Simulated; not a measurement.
# CH₂Li (doublet): one geometry, many settings at scale of all distances = 1.000, part 2 of 2

Gaussian basis; the settings change from run to run.

### 6 MRCISD+Q(7,7)/6-31G

Contents of in.yaml:

```yaml
crystal:
  periodic: [false, false, false]
  atoms:
    - {symbol: C, position_ang: [0.000000, 0.000000, 0.568010]}
    - {symbol: Li, position_ang: [0.000000, 0.000000, -1.341005]}
    - {symbol: H, position_ang: [0.000000, 0.876160, 1.233065]}
    - {symbol: H, position_ang: [0.000000, -0.876160, 1.233065]}
basis:
  gaussian: {orbitals: 6-31G}
magnetization: {spin_polarized: false, initial_magnetization: 1}
correlation: {method: fic_mrcisd_q, electrons: outside_noble_gas, active_space: {window: {electrons: 7, orbitals: 7}, states: [{multiplicity: 2, weights: [1, 0.5, 1, 0.5]}, {multiplicity: 4, weights: [1]}], root: 3}}
```

On the command line:

```
> dft run in.yaml --threads 1 --pin off --events-out ev --progress --plain --max-ram 2393MiB
```

Log:

```text
Functional definition: HF
  name "HF"
  cite "Fock, Z. Phys. 61, 126 (1930) doi:10.1007/BF01340294"
  parent pbe
  exchange = exact_x
  correlation = 0
498 factors; integrals over basis functions are off by at most 1.6e-7 eV
mean field evaluation 1: about -1261.0182 eV, gradient 1.8e1 eV
mean field evaluation 2: about -1261.0321 eV, gradient 1.8e1 eV
mean field evaluation 4: about -1261.8826 eV, gradient 6.8e0 eV
mean field evaluation 8: about -1262.0821 eV, gradient 4.8e-2 eV
mean field -1262.08151920 eV, -46.3806403609 hartree, gradient 4.6e-6 eV, S^2 0.750000; 0 other end points of the search recorded, 0 dependent functions left out
reference -1262.08151920 eV, -46.3806403609 hartree; 6, 5 occupied and 16, 17 virtual orbitals, 498 factors
state -1262.57104070 eV, -46.3986299444 hartree
state -1260.59565669 eV, -46.3260359208 hartree
state -1260.35171242 eV, -46.3170711343 hartree
state -1259.79023420 eV, -46.2964371902 hartree
contracted CI cycle   1: correlation 0.00000000 eV, 0.0000000000 hartree, residual 1.06e1 eV
contracted CI cycle   2: correlation -1.83689575 eV, -0.0675046736 hartree, residual 3.29e0 eV
contracted CI cycle   3: correlation -2.02092976 eV, -0.0742677988 hartree, residual 8.85e-1 eV
contracted CI cycle   4: correlation -2.03455523 eV, -0.0747685257 hartree, residual 2.81e-1 eV
contracted CI cycle   5: correlation -2.03588995 eV, -0.0748175757 hartree, residual 7.09e-2 eV
contracted CI cycle   6: correlation -2.03598107 eV, -0.0748209241 hartree, residual 1.69e-2 eV
contracted CI cycle   7: correlation -2.03598662 eV, -0.0748211281 hartree, residual 4.45e-3 eV
contracted CI cycle   8: correlation -2.03598705 eV, -0.0748211439 hartree, residual 1.24e-3 eV
state -1262.57104070 eV, -46.3986299444 hartree; corrected -1264.71111956 eV, -46.4772763918 hartree
contracted CI cycle   1: correlation 0.00000000 eV, 0.0000000000 hartree, residual 9.67e0 eV
contracted CI cycle   2: correlation -1.49691509 eV, -0.0550106148 hartree, residual 2.15e0 eV
contracted CI cycle   3: correlation -1.57631357 eV, -0.0579284552 hartree, residual 6.05e-1 eV
contracted CI cycle   4: correlation -1.58310274 eV, -0.0581779525 hartree, residual 1.87e-1 eV
contracted CI cycle   5: correlation -1.58371638 eV, -0.0582005036 hartree, residual 5.46e-2 eV
contracted CI cycle   6: correlation -1.58377213 eV, -0.0582025523 hartree, residual 1.52e-2 eV
contracted CI cycle   7: correlation -1.58377672 eV, -0.0582027210 hartree, residual 4.12e-3 eV
contracted CI cycle   8: correlation -1.58377711 eV, -0.0582027352 hartree, residual 1.34e-3 eV
contracted CI cycle   9: correlation -1.58377714 eV, -0.0582027365 hartree, residual 4.21e-4 eV
state -1260.59565669 eV, -46.3260359208 hartree; corrected -1262.23098599 eV, -46.3861331641 hartree
contracted CI cycle   1: correlation 0.00000000 eV, 0.0000000000 hartree, residual 9.73e0 eV
contracted CI cycle   2: correlation -1.59588172 eV, -0.0586475715 hartree, residual 2.60e0 eV
contracted CI cycle   3: correlation -1.71176491 eV, -0.0629062003 hartree, residual 7.65e-1 eV
contracted CI cycle   4: correlation -1.72283593 eV, -0.0633130527 hartree, residual 2.39e-1 eV
contracted CI cycle   5: correlation -1.72382847 eV, -0.0633495277 hartree, residual 6.31e-2 eV
contracted CI cycle   6: correlation -1.72390546 eV, -0.0633523572 hartree, residual 1.70e-2 eV
contracted CI cycle   7: correlation -1.72391149 eV, -0.0633525789 hartree, residual 5.13e-3 eV
contracted CI cycle   8: correlation -1.72391210 eV, -0.0633526012 hartree, residual 1.67e-3 eV
contracted CI cycle   9: correlation -1.72391216 eV, -0.0633526033 hartree, residual 5.51e-4 eV
state -1260.35171242 eV, -46.3170711343 hartree; corrected -1262.14656471 eV, -46.3830307394 hartree
contracted CI cycle   1: correlation 0.00000000 eV, 0.0000000000 hartree, residual 9.63e0 eV
contracted CI cycle   2: correlation -1.61515362 eV, -0.0593558008 hartree, residual 2.65e0 eV
contracted CI cycle   3: correlation -1.73969650 eV, -0.0639326672 hartree, residual 8.08e-1 eV
contracted CI cycle   4: correlation -1.75261710 eV, -0.0644074903 hartree, residual 2.69e-1 eV
contracted CI cycle   5: correlation -1.75396163 eV, -0.0644569012 hartree, residual 7.22e-2 eV
contracted CI cycle   6: correlation -1.75407167 eV, -0.0644609448 hartree, residual 2.02e-2 eV
contracted CI cycle   7: correlation -1.75408079 eV, -0.0644612800 hartree, residual 6.50e-3 eV
contracted CI cycle   8: correlation -1.75408186 eV, -0.0644613194 hartree, residual 2.26e-3 eV
contracted CI cycle   9: correlation -1.75408200 eV, -0.0644613244 hartree, residual 8.06e-4 eV
contracted CI cycle  10: correlation -1.75408201 eV, -0.0644613251 hartree, residual 3.25e-4 eV
state -1259.79023420 eV, -46.2964371902 hartree; corrected -1261.63448591 eV, -46.3642121905 hartree
state -1260.26951386 eV, -46.3140503931 hartree
contracted CI cycle   1: correlation 0.00000000 eV, 0.0000000000 hartree, residual 9.31e0 eV
contracted CI cycle   2: correlation -1.46057483 eV, -0.0536751351 hartree, residual 2.05e0 eV
contracted CI cycle   3: correlation -1.53390114 eV, -0.0563698273 hartree, residual 5.60e-1 eV
contracted CI cycle   4: correlation -1.53998090 eV, -0.0565932543 hartree, residual 1.43e-1 eV
contracted CI cycle   5: correlation -1.54035899 eV, -0.0566071488 hartree, residual 3.31e-2 eV
contracted CI cycle   6: correlation -1.54038001 eV, -0.0566079214 hartree, residual 8.65e-3 eV
contracted CI cycle   7: correlation -1.54038172 eV, -0.0566079842 hartree, residual 2.80e-3 eV
contracted CI cycle   8: correlation -1.54038198 eV, -0.0566079935 hartree, residual 1.24e-3 eV
state -1260.26951386 eV, -46.3140503931 hartree; corrected -1261.86207343 eV, -46.3725758778 hartree
Total energy: -1261.63448591 eV, -46.3642121905 hartree
```

Run time: 13 s. Hardware: 1 thread of Arm Neoverse V2, shared host.

From the report: 600 determinants; active occupations (of the averaged states) 2.00, 1.98, 1.36, 1.07, 0.51, 0.06, 0.02.

### 7 All runs side by side

```csv
level,correlated,functions,energy (eV),time
BCCD on ROHF/6-31G (beside a point charge),outside noble gas,22,-1264.7173,1.4 s
CISD/def2-SVPD,outside noble gas,48,-1265.8492,2.3 s
CCSDT(Q)/B on ROHF/6-31G,all,22,-1264.8438,6.5 s
CCSD(T) on UHF/def2-TZVP,all,57,-1269.4681,8 s
"MRCISD+Q(7,7)/6-31G (excited root 3 of an average)",outside noble gas,22,-1261.6345,13 s
```

### 8 Results

The summary covers parts 1 to 2.

```
quantity                                                     value
    runs                                                         5
quickest         BCCD on ROHF/6-31G (beside a point charge), 1.4 s
 slowest  MRCISD+Q(7,7)/6-31G (excited root 3 of an average), 13 s
```

What this shows: Total energies in different bases, with other cores or another treatment of relativity can't be set against each other. MRCISD+Q(7,7)/6-31G (excited root 3 of an average) took 9 times as long as BCCD on ROHF/6-31G (beside a point charge); the jobs differ in more than the method.
